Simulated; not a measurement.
Problem. Ge (diamond, Fd-3m) is relaxed with plane-wave PAW HSE06. What lattice parameters of the conventional cell result?

Solution. a = 5.683 Å.

Problem. Is it a metal or does it have a gap at this level?

Solution. A gap of 0.73 eV, direct.

Measured, for comparison: gap (eV) 0.79 [static lattice; as given in Anna Miglio, Véronique Brousseau-Couture, Emile Godbout et al., npj Computational Materials (2020), arXiv:2011.12765] against 0.73 (no spin–orbit coupling); a (Å) 5.644 [static lattice; 0 K; as given in Daniel Mejia-Rodriguez, S. B. Trickey, Physical review. B. (2018), arXiv:1807.09216] against 5.683. The calculation is for a static lattice.

The cell was relaxed with HSE06 under the symmetry of its start. The hybrid was solved on a coarse mesh, the path and, where they were found, the r²SCAN edge points; its band edges are the extreme levels among these. Scalar-relativistic: spin–orbit coupling is off unless named, which matters more the heavier the elements.

Potentials: the later of the program's two PAW sets.
